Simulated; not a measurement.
**C3H2O: a spread of methods and bases**

Aim: run C3H2O under a spread of inputs, and see what each costs and gives.

Program: an electronic-structure code, Gaussian basis. Level of theory: the settings change from run to run. These are calculated values, not measurements.

## 1. The relaxed structure

The geometry comes from an earlier relaxation with PBE0-D4 in a triple-zeta def2 set; it is a stationary point.

6 atoms, charge 0, spin multiplicity 1.

Atoms are counted from 1 here; the program's logs count them from 0.

Bond lengths: C1–C2 1.318 Å, C1–H5 1.090 Å, C1–H6 1.088 Å, C2–C3 1.290 Å, C3–O4 1.163 Å. Angles: C2–C1–H5 122.6°, C2–C1–H6 121.5°, H5–C1–H6 115.9°, C1–C2–C3 150.7°, C2–C3–O4 170.9°.

## 2. SVWN5/aug-pcseg-2

Options: coordinates scaled by 0.92.

in.yaml

```yaml
crystal:
  periodic: [false, false, false]
  atoms:
    - {symbol: C, position_ang: [-0.366980, 0.889571, -0.059100]}
    - {symbol: C, position_ang: [0.068833, -0.177178, 0.317576]}
    - {symbol: C, position_ang: [0.521122, -1.250540, 0.087965]}
    - {symbol: O, position_ang: [0.933086, -2.237620, 0.050481]}
    - {symbol: H, position_ang: [-0.444535, 1.128982, -1.029686]}
    - {symbol: H, position_ang: [-0.672702, 1.587812, 0.590169]}
basis:
  gaussian: {orbitals: aug-pcseg-2}
hamiltonian: {xc: {name: SVWN5}}
```

Started as:

```sh
dft run in.yaml --threads 2 --pin off --events-out ev --progress --plain --max-ram 4352MiB
```

What it wrote:

```text
Functional definition: SVWN5
  name "SVWN5"
  cite "Dirac, Proc. Camb. Phil. Soc. 26, 376 (1930) doi:10.1017/S0305004100016108"
  cite "Slater, Phys. Rev. 81, 385 (1951) doi:10.1103/PhysRev.81.385"
  cite "Vosko, Wilk & Nusair, Can. J. Phys. 58, 1200 (1980) doi:10.1139/p80-159"
  exchange = slater_x
  correlation = vwn5_c
921 factors; their error is unknown
mean field evaluation 1: about -5132.0225 eV, gradient 7.7e1 eV
mean field evaluation 2: about -5114.9898 eV, gradient 1.1e2 eV
mean field evaluation 4: about -5144.4567 eV, gradient 1.5e1 eV
mean field evaluation 8: about -5144.8419 eV, gradient 9.4e-2 eV
mean field evaluation 16: about -5144.7940 eV, gradient 2.3e-5 eV
mean field -5144.79404245 eV, -189.0676937936 hartree, gradient 2.3e-5 eV, S^2 0.000000; 0 other end points of the search recorded, 0 dependent functions left out
reference -5144.79409284 eV, -189.0676956451 hartree; 14, 14 occupied and 216, 216 virtual orbitals, 921 factors
Total energy: -5144.79409284 eV, -189.0676956451 hartree
```

It took 1.4 s on 2 threads of AMD EPYC 7R32, shared host.

## 3. BHLYP/6-31G

in.yaml

```yaml
crystal:
  periodic: [false, false, false]
  atoms:
    - {symbol: C, position_ang: [-0.398892, 0.966925, -0.064239]}
    - {symbol: C, position_ang: [0.074818, -0.192585, 0.345191]}
    - {symbol: C, position_ang: [0.566437, -1.359282, 0.095614]}
    - {symbol: O, position_ang: [1.014224, -2.432196, 0.054870]}
    - {symbol: H, position_ang: [-0.483190, 1.227154, -1.119223]}
    - {symbol: H, position_ang: [-0.731197, 1.725883, 0.641488]}
basis:
  gaussian: {orbitals: 6-31G}
hamiltonian: {xc: {name: BHLYP}}
output: {forces: true}
```

Same command.

What it wrote (excerpt; [...] marks lines left out):

```text
Functional definition: BHLYP
  name "BHLYP"
  cite "Becke, J. Chem. Phys. 98, 1372 (1993) doi:10.1063/1.464304"
  cite "Becke, Phys. Rev. A 38, 3098 (1988) doi:10.1103/PhysRevA.38.3098"
  cite "Lee, Yang & Parr, Phys. Rev. B 37, 785 (1988) doi:10.1103/PhysRevB.37.785"
[...]
520 factors; integrals over basis functions are off by at most 2.5e-4 eV
[...]
mean field -5182.87448017 eV, -190.4671240679 hartree, gradient 3.0e-5 eV, S^2 0.000000; 0 other end points of the search recorded, 0 dependent functions left out
[...]
reference -5182.87458498 eV, -190.4671279193 hartree; 14, 14 occupied and 26, 26 virtual orbitals, 520 factors
Total energy: -5182.87458498 eV, -190.4671279193 hartree
Atom 0 at    -0.398892     0.966925    -0.064239 Å, force    -0.129179     0.303991     0.119122 eV/Å
Atom 1 at     0.074818    -0.192585     0.345191 Å, force     0.098606    -0.218041    -0.357273 eV/Å
Atom 2 at     0.566437    -1.359282     0.095614 Å, force    -0.879090     2.098497     0.232833 eV/Å
Atom 3 at     1.014224    -2.432196     0.054870 Å, force     0.822323    -1.972502    -0.035897 eV/Å
Atom 4 at    -0.483190     1.227154    -1.119223 Å, force    -0.001777    -0.011686     0.288140 eV/Å
Atom 5 at    -0.731197     1.725883     0.641488 Å, force     0.089117    -0.200258    -0.246924 eV/Å
Dipole moment:    -0.224588     0.548859    -0.176882 e Å
```

Run time: 0.55 s. Hardware: 2 threads of AMD EPYC 7R32, shared host.

Largest force 2.287 eV/Å, dipole 2.97 D.

## 4. PBE-QIDH/def2-TZVPP

Set apart from the defaults: multiplicity 3.

in.yaml, as its differences from that of step 3:

```diff
@@ -10,4 +10,4 @@
 basis:
-  gaussian: {orbitals: 6-31G}
-hamiltonian: {xc: {name: BHLYP}}
-output: {forces: true}
+  gaussian: {orbitals: def2-TZVPP}
+magnetization: {spin_polarized: true, initial_magnetization: 2}
+hamiltonian: {xc: {name: PBE-QIDH}}
```

Same command.

What it wrote (excerpt; [...] marks lines left out):

```text
Functional definition: PBE-QIDH
  name "PBE-QIDH"
  cite "Brémond, Sancho-García, Pérez-Jiménez & Adamo, J. Chem. Phys. 141, 031101 (2014) doi:10.1063/1.4890314"
  cite "Perdew, Burke & Ernzerhof, Phys. Rev. Lett. 77, 3865 (1996) doi:10.1103/PhysRevLett.77.3865"
[...]
942 factors; integrals over basis functions are off by at most 9.0e-4 eV
[...]
mean field -5174.55291684 eV, -190.1613122560 hartree, gradient 6.4e-6 eV, S^2 2.055880; 2 other end points of the search recorded, 0 dependent functions left out
4 core orbitals not correlated: weight in the atoms' cores, before any rotation towards them, 1.000 or more for the frozen orbitals, at most 0.000 for the correlated occupied ones
reference -5174.55292643 eV, -190.1613126085 hartree; 11, 9 occupied and 137, 139 virtual orbitals, 942 factors
second order -19.85822669 eV of doubles, -0.00000000 eV of singles
Total energy: -5181.17233533 eV, -190.4045713986 hartree
```

It took 4.7 s on 2 threads of AMD EPYC 7R32, shared host; peak memory 0.31 GiB.

⟨S²⟩ 2.056.

## 5. CCSD/def2-mTZVP

Options: correlated electrons set to all.

in.yaml, as its differences from that of step 4:

```diff
@@ -10,4 +10,4 @@
 basis:
-  gaussian: {orbitals: def2-TZVPP}
-magnetization: {spin_polarized: true, initial_magnetization: 2}
-hamiltonian: {xc: {name: PBE-QIDH}}
+  gaussian: {orbitals: def2-mTZVP}
+hamiltonian: {xc: {name: HF}}
+correlation: {method: ccsd, electrons: all}
```

The command is unchanged.

What it wrote (excerpt; [...] marks lines left out):

```text
Functional definition: HF
  name "HF"
  cite "Fock, Z. Phys. 61, 126 (1930) doi:10.1007/BF01340294"
  parent pbe
[...]
809 factors; integrals over basis functions are off by at most 1.2e-3 eV
[...]
mean field -5159.18872366 eV, -189.5966885708 hartree, gradient 9.3e-6 eV, S^2 0.000000; 0 other end points of the search recorded, 0 dependent functions left out; unrestricted orbitals would lower it
reference -5159.18872366 eV, -189.5966885708 hartree; 14, 14 occupied and 73, 73 virtual orbitals, 809 factors
second order -17.65472701 eV of doubles, -0.00000000 eV of singles
cycle   1  -17.29165693 eV  change    3.6e-1 eV  update   1.3e-1
[...]
cycle  10  -18.04162403 eV  change   -2.1e-6 eV  update   2.5e-5
WARN: the results are in doubt because among natural orbitals full CI differs from the method by -0.141 eV
Total energy: -5177.23034769 eV, -190.2597060249 hartree
In doubt: among natural orbitals full CI differs from the method by -0.141 eV
```

Run time: 3.3 s. Hardware: 2 threads of AMD EPYC 7R32, shared host; peak memory 0.36 GiB.

T1 0.016. The log holds a warning on this run.

## 6. wB97X/def2-SVPD

Set apart from the defaults: multiplicity 3, restricted open-shell orbitals, coordinates scaled by 0.92, density fitting with def2-universal-jkfit, high accuracy.

in.yaml

```yaml
crystal:
  periodic: [false, false, false]
  atoms:
    - {symbol: C, position_ang: [-0.366980, 0.889571, -0.059100]}
    - {symbol: C, position_ang: [0.068833, -0.177178, 0.317576]}
    - {symbol: C, position_ang: [0.521122, -1.250540, 0.087965]}
    - {symbol: O, position_ang: [0.933086, -2.237620, 0.050481]}
    - {symbol: H, position_ang: [-0.444535, 1.128982, -1.029686]}
    - {symbol: H, position_ang: [-0.672702, 1.587812, 0.590169]}
basis:
  gaussian: {orbitals: def2-SVPD, fitting: {mean_field: def2-universal-jkfit}}
magnetization: {spin_polarized: false, initial_magnetization: 2}
hamiltonian: {xc: {name: wB97X}}
accuracy: high
```

The command is unchanged.

What it wrote (excerpt; [...] marks lines left out):

```text
Functional definition: wB97X
  name "wB97X"
  cite "Chai & Head-Gordon, J. Chem. Phys. 128, 084106 (2008) doi:10.1063/1.2834918"
  cite "Becke, J. Chem. Phys. 107, 8554 (1997) doi:10.1063/1.475007"
[...]
  # The coefficients of nought are those of the uniform gas.
[...]
      + exact_x_lr(omega)
[...]
      + integral(e_c_pw_opposite_spin*poly(b97_u_opposite, 1, cos1, cos2, cos3, cos4))
338 factors; integrals over basis functions are off by at most 2.2e-1 eV
338 factors; integrals over basis functions are off by at most 3.0e-4 eV
[...]
mean field -5178.47730996 eV, -190.3055310430 hartree, gradient 1.1e-8 eV, S^2 2.000000; 0 other end points of the search recorded, 0 dependent functions left out
reference -5178.47730716 eV, -190.3055309400 hartree; 15, 13 occupied and 84, 86 virtual orbitals, 338 factors
Total energy: -5178.47730716 eV, -190.3055309400 hartree
```

It took 13 s on 2 threads of AMD EPYC 7R32, shared host; peak memory 0.48 GiB.

## 7. LC-wPBE/6-31++G**

This run has multiplicity 3, atoms shaken by 0.08 Å, finite nuclei.

in.yaml

```yaml
crystal:
  periodic: [false, false, false]
  atoms:
    - {symbol: C, position_ang: [-0.462304, 0.990245, -0.017848]}
    - {symbol: C, position_ang: [0.114821, -0.354825, 0.346619]}
    - {symbol: C, position_ang: [0.659163, -1.331272, 0.106323]}
    - {symbol: O, position_ang: [1.019612, -2.442189, 0.097549]}
    - {symbol: H, position_ang: [-0.412777, 1.332990, -1.036598]}
    - {symbol: H, position_ang: [-0.785742, 1.721396, 0.659653]}
basis:
  gaussian: {orbitals: "6-31++G**", nuclear_model: gaussian}
magnetization: {spin_polarized: true, initial_magnetization: 2}
hamiltonian: {xc: {name: LC-wPBE}}
output: {forces: true}
```

Launched as before.

What it wrote (excerpt; [...] marks lines left out):

```text
Functional definition: LC-wPBE
  name "LC-wPBE"
  cite "Vydrov & Scuseria, J. Chem. Phys. 125, 234109 (2006) doi:10.1063/1.2409292"
  cite "Heyd & Scuseria, J. Chem. Phys. 120, 7274 (2004) doi:10.1063/1.1668634"
  cite "Ernzerhof & Perdew, J. Chem. Phys. 109, 3313 (1998) doi:10.1063/1.476928"
  cite "Perdew, Burke & Ernzerhof, Phys. Rev. Lett. 77, 3865 (1996) doi:10.1103/PhysRevLett.77.3865"
  parent pbe
[...]
844 factors; their error is unknown
302 factors; integrals over basis functions are off by at most 3.8e-5 eV
[...]
mean field -5181.38604562 eV, -190.4124251070 hartree, gradient 1.7e-5 eV, S^2 2.025163; 2 other end points of the search recorded, 0 dependent functions left out
[...]
reference -5181.38604563 eV, -190.4124251074 hartree; 15, 13 occupied and 73, 75 virtual orbitals, 844 factors
Total energy: -5181.38604563 eV, -190.4124251074 hartree
Atom 0 at    -0.462304     0.990245    -0.017848 Å, force     1.567023    -3.485307     0.490661 eV/Å
Atom 1 at     0.114821    -0.354825     0.346619 Å, force    -8.005699    16.906741     0.574387 eV/Å
Atom 2 at     0.659163    -1.331272     0.106323 Å, force     4.997807   -10.848559    -1.339795 eV/Å
Atom 3 at     1.019612    -2.442189     0.097549 Å, force     1.648826    -2.765085    -0.616939 eV/Å
Atom 4 at    -0.412777     1.332990    -1.036598 Å, force     0.172592    -0.386225    -0.447529 eV/Å
Atom 5 at    -0.785742     1.721396     0.659653 Å, force    -0.380550     0.578435     1.339215 eV/Å
Dipole moment:    -0.126400     0.458011    -0.047476 e Å
```

Wall time 4 s (2 threads of AMD EPYC 7R32, shared host).

Largest force 18.715 eV/Å, dipole 2.29 D, ⟨S²⟩ 2.025.

## 8. PBE0/def2-TZVPP

This run has atoms shaken by 0.15 Å, D3(BJ) with three-body dispersion, relativity set to scalar.

in.yaml

```yaml
crystal:
  periodic: [false, false, false]
  atoms:
    - {symbol: C, position_ang: [-0.259921, 0.774261, -0.141715]}
    - {symbol: C, position_ang: [0.177732, -0.263833, 0.229708]}
    - {symbol: C, position_ang: [0.492295, -1.181578, 0.196359]}
    - {symbol: O, position_ang: [0.980976, -2.515231, -0.240424]}
    - {symbol: H, position_ang: [-0.408019, 1.088567, -0.719209]}
    - {symbol: H, position_ang: [-0.744240, 1.844031, 0.690790]}
basis:
  gaussian: {orbitals: def2-TZVPP}
hamiltonian: {xc: {name: PBE0}, dispersion: d3bjatm, pseudopotentials: {relativity: scalar}}
output: {forces: true}
```

The command is unchanged.

What it wrote (excerpt; [...] marks lines left out):

```text
Functional definition: PBE0
  name "PBE0"
  cite "Adamo & Barone, J. Chem. Phys. 110, 6158 (1999) doi:10.1063/1.478522"
  cite "Perdew, Burke & Ernzerhof, Phys. Rev. Lett. 77, 3865 (1996) doi:10.1103/PhysRevLett.77.3865"
  parent pbe
[...]
809 factors; their error is unknown
[...]
mean field -5168.40425782 eV, -189.9353532045 hartree, gradient 2.5e-5 eV, S^2 0.000000; 0 other end points of the search recorded, 0 dependent functions left out
[...]
reference -5168.40428167 eV, -189.9353540810 hartree; 14, 14 occupied and 138, 138 virtual orbitals, 809 factors
Total energy: -5168.48430217 eV, -189.9382947803 hartree
Relativity: scalar
Atom 0 at    -0.259921     0.774261    -0.141715 Å, force     5.616074   -10.764171    47.625182 eV/Å
Atom 1 at     0.177732    -0.263833     0.229708 Å, force   -13.860530    41.767752     4.250625 eV/Å
Atom 2 at     0.492295    -1.181578     0.196359 Å, force    21.491376   -61.096857    -5.388881 eV/Å
Atom 3 at     0.980976    -2.515231    -0.240424 Å, force    -3.307626     8.849919     3.641010 eV/Å
Atom 4 at    -0.408019     1.088567    -0.719209 Å, force   -11.448124    24.496186   -48.454299 eV/Å
Atom 5 at    -0.744240     1.844031     0.690790 Å, force     1.508830    -3.252830    -1.673637 eV/Å
Dipole moment:    -0.348321     0.914700    -0.007866 e Å
```

It took 1.8 s on 2 threads of AMD EPYC 7R32, shared host; peak memory 0.25 GiB.

Largest force 64.990 eV/Å, dipole 4.70 D.

## 9. wB97X/6-31G

Set apart from the defaults: multiplicity 3, relativity set to none, high accuracy.

in.yaml

```yaml
crystal:
  periodic: [false, false, false]
  atoms:
    - {symbol: C, position_ang: [-0.398892, 0.966925, -0.064239]}
    - {symbol: C, position_ang: [0.074818, -0.192585, 0.345191]}
    - {symbol: C, position_ang: [0.566437, -1.359282, 0.095614]}
    - {symbol: O, position_ang: [1.014224, -2.432196, 0.054870]}
    - {symbol: H, position_ang: [-0.483190, 1.227154, -1.119223]}
    - {symbol: H, position_ang: [-0.731197, 1.725883, 0.641488]}
basis:
  gaussian: {orbitals: 6-31G}
magnetization: {spin_polarized: true, initial_magnetization: 2}
hamiltonian: {xc: {name: wB97X}, pseudopotentials: {relativity: none}}
accuracy: high
```

The command is unchanged.

What it wrote (excerpt; [...] marks lines left out):

```text
Functional definition: wB97X
  name "wB97X"
  cite "Chai & Head-Gordon, J. Chem. Phys. 128, 084106 (2008) doi:10.1063/1.2834918"
  cite "Becke, J. Chem. Phys. 107, 8554 (1997) doi:10.1063/1.475007"
[...]
  # The coefficients of nought are those of the uniform gas.
[...]
      + exact_x_lr(omega)
[...]
      + integral(e_c_pw_opposite_spin*poly(b97_u_opposite, 1, cos1, cos2, cos3, cos4))
922 factors; integrals over basis functions are off by at most 3.7e-9 eV
248 factors; integrals over basis functions are off by at most 1.7e-9 eV
[...]
mean field -5182.86661187 eV, -190.4668349130 hartree, gradient 5.5e-8 eV, S^2 2.025467; 2 other end points of the search recorded, 0 dependent functions left out
reference -5182.86661033 eV, -190.4668348566 hartree; 15, 13 occupied and 25, 27 virtual orbitals, 922 factors
Total energy: -5182.86661033 eV, -190.4668348566 hartree
```

It took 9.5 s on 2 threads of AMD EPYC 7R32, shared host; peak memory 0.45 GiB.

⟨S²⟩ 2.025.

## 10. B97M-V/6-31++G**

This run has atoms shaken by 0.08 Å.

in.yaml

```yaml
crystal:
  periodic: [false, false, false]
  atoms:
    - {symbol: C, position_ang: [-0.417453, 1.064200, -0.052535]}
    - {symbol: C, position_ang: [-0.042076, -0.233582, 0.372670]}
    - {symbol: C, position_ang: [0.503695, -1.315450, 0.071908]}
    - {symbol: O, position_ang: [1.006632, -2.587456, -0.017847]}
    - {symbol: H, position_ang: [-0.520708, 1.104294, -0.985668]}
    - {symbol: H, position_ang: [-0.793117, 1.689504, 0.765223]}
basis:
  gaussian: {orbitals: "6-31++G**"}
hamiltonian: {xc: {name: B97M-V}}
```

Launched as before.

What it wrote (excerpt; [...] marks lines left out):

```text
Functional definition: B97M-V
  name "B97M-V"
  cite "Mardirossian & Head-Gordon, J. Chem. Phys. 142, 074111 (2015) doi:10.1063/1.4907719"
  cite "Becke, J. Chem. Phys. 107, 8554 (1997) doi:10.1063/1.475007"
  cite "Vydrov & Van Voorhis, J. Chem. Phys. 133, 244103 (2010) doi:10.1063/1.3521275"
  # Of w^i u^j: cxij and so on, Table III.
[...]
  gx(w, u) = cx00 + cx01*u + cx02*u^2 + (cx10 + cx11*u)*w
  gss(w, u) = css00 + css02*u^2 + css10*w + (css32*w^3 + css42*w^4)*u^2
  gos(w, u) = cos00 + cos01*u + cos03*u^3 + cos10*w + cos32*w^3*u^2
[...]
      + integral(e_c_pw_mod_opposite_spin*gos(b97_w_opposite, b97_u_opposite)) + vv10(b, c)
844 factors; their error is unknown
[...]
mean field -5185.69728661 eV, -190.5708602910 hartree, gradient 5.0e-6 eV, S^2 0.000000; 0 other end points of the search recorded, 0 dependent functions left out
reference -5185.69739462 eV, -190.5708642605 hartree; 14, 14 occupied and 74, 74 virtual orbitals, 844 factors
Total energy: -5185.69739462 eV, -190.5708642605 hartree
```

Wall time 2.8 s (2 threads of AMD EPYC 7R32, shared host).

## 11. The runs in one table

| level | charge | multiplicity | geometry | functions | energy (eV) | time |
| --- | --- | --- | --- | --- | --- | --- |
| SVWN5/aug-pcseg-2 | 0 | 1 | scaled | 230 | -5144.794 | 1.4 s |
| BHLYP/6-31G | 0 | 1 | relaxed | 40 | -5182.875 | 0.55 s |
| PBE-QIDH/def2-TZVPP | 0 | 3 | relaxed | 152 | -5181.172 | 4.7 s |
| CCSD/def2-mTZVP | 0 | 1 | relaxed | 87 | -5177.230 | 3.3 s |
| wB97X/def2-SVPD | 0 | 3 | scaled | 99 | -5178.477 | 13 s |
| LC-wPBE/6-31++G** | 0 | 3 | shaken | 88 | -5181.386 | 4 s |
| PBE0/def2-TZVPP | 0 | 1 | shaken | 152 | -5168.484 | 1.8 s |
| wB97X/6-31G | 0 | 3 | relaxed | 40 | -5182.867 | 9.5 s |
| B97M-V/6-31++G** | 0 | 1 | shaken | 88 | -5185.697 | 2.8 s |

## 12. Outcome

| quantity | value |
| --- | --- |
| runs | 9 |
| quickest | BHLYP/6-31G, 0.55 s |
| slowest | wB97X/def2-SVPD, 13 s |
| spread of total energies, same state and geometry | 5.6 eV |

Run time spans a factor of 23, from BHLYP/6-31G to wB97X/def2-SVPD. The jobs differ in tasks and options as well as level. Total energies at one charge and spin differ by 6 eV between levels, so only differences within one level mean anything. At the PBE0-D4/def2-TZVP geometry and in the same state, runs without warnings or point charges leave forces up to 2.29 eV/Å (BHLYP/6-31G), against 65.0 eV/Å where the atoms were moved.
